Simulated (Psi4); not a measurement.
**HF/6-311G(d,p) (sfX2C, density fitting) run of C3HN (cyanoacetylene)**

What is the vertical electron affinity of C3HN (cyanoacetylene) at HF/6-311G** (sfX2C, density fitting)? Input form: a Python script.

The calculation is run with Psi4 1.11.

3 further runs of the same task are left out: 3 that didn't finish.

**The experiment to reproduce.**

NIST CCCBDB quotes, for the gas: dipole moment 3.72 D.

The runs below are set against these values where they give the same quantity.

## (1) Starting point

The species is C3HN (5 atoms), meant as a singlet with charge 0. SMILES: `C#CC#N`. The shape is that of a PBE0-D4/def2-TZVP optimisation.

Bond lengths: C1–C2 1.201 Å, C2–C3 1.369 Å, C3–N4 1.154 Å, C1–H5 1.066 Å. Angles: C1–C2–C3 180.0°, C2–C3–N4 180.0°, C2–C1–H5 179.9°.

## (2) The charge distribution at HF/6-311G(d,p) (sfX2C, density fitting)

calc.py

```python
import psi4

psi4.set_memory('1600 MB')
psi4.set_num_threads(1)
psi4.set_output_file('psi4.out', False)

molecule = psi4.geometry("""
0 1
C     -0.137800     1.253000     0.148800
C     -0.000300     0.068900     0.002100
C      0.157500    -1.280600    -0.165000
N      0.291100    -2.418400    -0.305600
H     -0.260600     2.303500     0.278300
symmetry c1
""")

psi4.set_options(dict(basis='6-311G**', scf_type='df', relativistic='x2c'))

result, w = psi4.energy('hf', return_wfn=True)
psi4.oeprop(w, 'MBIS_CHARGES', 'LOWDIN_CHARGES')
print(f'hf energy: {result:.10f} Eh')
for k, v in sorted(psi4.core.scalar_variables().items()):
    print(f'{k:45s} {v:18.10f}')
```

Started as:

```console
$ python calc.py
```

psi4.out:

```text
[...]
  Running in c1 symmetry.
[...]
  Nuclear repulsion =   77.250015080974137
[...]
  Multiplicity = 1
[...]
  Nalpha       = 13
  Nbeta        = 13
[...]
    Number of basis functions: 78
[...]
    WARNING: The X2C and Dirac Hamiltonians have substatially different eigenvalues!
             This is probably caused by the recontraction of the basis set.
[...]
   @DF-RHF iter   1:  -168.59472077326438   -1.20594e+00   4.53707e-03 ADIIS/DIIS
[...]
   @DF-RHF iter   9:  -168.65680032892413   -6.59884e-09   2.34940e-07 DIIS
[...]
    Orbital Energies [Eh]
    ---------------------
    Doubly Occupied:
       1A    -15.610868     2A    -11.313341     3A    -11.303214
       4A    -11.298768     5A     -1.251616     6A     -1.097756
       7A     -0.908572     8A     -0.755639     9A     -0.589211
      10A     -0.547814    11A     -0.547814    12A     -0.427625
      13A     -0.427625
[...]
  @DF-RHF Final Energy:  -168.65680032892413
   => Energetics <=
    Nuclear Repulsion Energy =             77.2500150809741370
    One-Electron Energy =                -379.6538881142309947
    Two-Electron Energy =                 133.7470727043327088
    Total Energy =                       -168.6568003289241346
[...]
 Multipole Moments:
 ------------------------------------------------------------------------------------
     Multipole            Electronic (a.u.)      Nuclear  (a.u.)        Total (a.u.)
 ------------------------------------------------------------------------------------
 L = 1.  Multiply by 2.5417464519 to convert [e a0] to [Debye]
 Dipole X            :          0.1323151           -0.3192847           -0.1869696
 Dipole Y            :         -1.1372839            2.7353105            1.5980266
 Dipole Z            :         -0.1406632            0.3381480            0.1974848
 Magnitude           :                                                    1.6210018
[...]
```

Standard output:

```text
hf energy: -168.6568003289 Eh
CURRENT ENERGY                                   -168.6568003289
CURRENT REFERENCE ENERGY                         -168.6568003289
DD SOLVATION ENERGY                                 0.0000000000
HF KINETIC ENERGY                                 168.5883967715
HF POTENTIAL ENERGY                              -337.2451971004
HF TOTAL ENERGY                                  -168.6568003289
HF VIRIAL RATIO                                     2.0004057430
NUCLEAR REPULSION ENERGY                           77.2500150810
ONE-ELECTRON ENERGY                              -379.6538881142
PCM POLARIZATION ENERGY                             0.0000000000
PE ENERGY                                           0.0000000000
SCF ITERATION ENERGY                             -168.6568003289
SCF ITERATIONS                                      9.0000000000
SCF TOTAL ENERGY                                 -168.6568003289
TWO-ELECTRON ENERGY                               133.7470727043
```

Run time: 2.7 s. Hardware: 1 thread of INTEL XEON PLATINUM 8581C at 2.30GHz (Emerald Rapids), shared host; peak memory 0.22 GiB.

Atomic charges (e):

```
atom  Löwdin    MBIS
  C1  +0.087  -0.188
  C2  -0.063  -0.110
  C3  -0.054  +0.451
  N4  +0.004  -0.427
  H5  +0.026  +0.273
```

## (3) The doublet anion, same level

c3hn.xyz

```xyz
5
C3HN
C     -0.137800     1.253000     0.148800
C     -0.000300     0.068900     0.002100
C      0.157500    -1.280600    -0.165000
N      0.291100    -2.418400    -0.305600
H     -0.260600     2.303500     0.278300
```

c3hn.py

```python
import psi4

psi4.set_memory('1600 MB')
psi4.set_num_threads(1)
psi4.core.set_output_file('c3hn.out', False)

with open('c3hn.xyz') as f:
    atoms = ''.join(f.readlines()[2:])
m = psi4.geometry('-1 2\n' + atoms + 'symmetry c1')

psi4.set_options({
    'basis': '6-311G**',
    'reference': 'uhf',
    'scf_type': 'df',
    'relativistic': 'x2c',
})

result, w = psi4.energy("scf", return_wfn=True)
psi4.oeprop(w, "MBIS_CHARGES", "LOWDIN_CHARGES", title="SCF")
print(f'scf energy: {result:.10f} Eh')
```

Started as:

```console
$ python c3hn.py
```

c3hn.out:

```text
[...]
  Running in c1 symmetry.
[...]
  Nuclear repulsion =   77.250015080974137
[...]
  Multiplicity = 2
[...]
  Nalpha       = 14
  Nbeta        = 13
[...]
    Number of basis functions: 78
[...]
    WARNING: The X2C and Dirac Hamiltonians have substatially different eigenvalues!
             This is probably caused by the recontraction of the basis set.
[...]
   @DF-UHF iter   1:  -168.47895239194722   -1.09017e+00   6.00687e-03 ADIIS/DIIS
[...]
   @DF-UHF iter  15:  -168.59923355039416   -3.70859e-08   9.12899e-07 DIIS
[...]
   @S^2 Observed:                8.052992360E-01
[...]
    Orbital Energies [Eh]
    ---------------------
    Alpha Occupied:
       1A    -15.321125     2A    -11.036784     3A    -11.023243
       4A    -11.009000     5A     -0.994650     6A     -0.834146
       7A     -0.652396     8A     -0.495759     9A     -0.342728
      10A     -0.336534    11A     -0.284277    12A     -0.231847
      13A     -0.171887    14A      0.024114
    Alpha Virtual:
      15A      0.313256    16A      0.335044    17A      0.512223
      18A      0.528864    19A      0.576621    20A      0.600175
      21A      0.679043    22A      0.753698    23A      0.762463
      24A      0.821657    25A      0.842754    26A      0.858082
[...]
  @DF-UHF Final Energy:  -168.59923355039416
   => Energetics <=
    Nuclear Repulsion Energy =             77.2500150809741370
    One-Electron Energy =                -386.5780539693926130
    Two-Electron Energy =                 140.7288053380243014
    Total Energy =                       -168.5992335503941604
  UHF NO Occupations:
  HONO-2 :   12  A 1.9977919
  HONO-1 :   13  A 1.9787968
[...]
 Multipole Moments:
 ------------------------------------------------------------------------------------
     Multipole            Electronic (a.u.)      Nuclear  (a.u.)        Total (a.u.)
 ------------------------------------------------------------------------------------
 L = 1.  Multiply by 2.5417464519 to convert [e a0] to [Debye]
 Dipole X            :          0.2077003           -0.3192847           -0.1115844
 Dipole Y            :         -1.7846702            2.7353105            0.9506403
 Dipole Z            :         -0.2208807            0.3381480            0.1172673
 Magnitude           :                                                    0.9643234
[...]
```

Standard output:

```text
scf energy: -168.5992335504 Eh
```

It took 3.3 s on 1 thread of INTEL XEON PLATINUM 8581C at 2.30GHz (Emerald Rapids), shared host; peak memory 0.22 GiB.

Atomic charges (e):

```
atom  Löwdin    MBIS
  C1  -0.260  -0.581
  C2  -0.213  -0.217
  C3  -0.225  +0.289
  N4  -0.267  -0.706
  H5  -0.035  +0.215
```

## (4) What came out

Level: HF/6-311G** (sfX2C, density fitting).

```
                                         quantity          value
                       singlet C3HN: total energy  -168.65680 Eh
                      singlet C3HN: dipole moment         4.12 D
                        singlet C3HN: HOMO energy      -11.64 eV
                        singlet C3HN: LUMO energy        2.45 eV
                      singlet C3HN: HOMO–LUMO gap       14.08 eV
                      doublet anion: total energy  -168.59923 Eh
doublet anion: HOMO energy (highest over α and β)        0.66 eV
 doublet anion: LUMO energy (lowest over α and β)        8.52 eV
                              doublet anion: ⟨S²⟩          0.805
vertical electron affinity (to the doublet anion)      -1.566 eV
```

In words: The anion lies 1.57 eV (36 kcal/mol) above the neutral: the electron isn't bound at this level, and such a value depends on the basis. Without diffuse functions anions come out too high. Hartree–Fock misses the correlation that binds many anions. At HF/6-311G**: The measured dipole moment is 3.72 D (NIST CCCBDB); the computed value is 0.40 D (11 %) too high. The HOMO (doublet anion) lies at positive energy, 0.66 eV: the electron is unbound at this level or held by a compact basis; values depend on the basis.
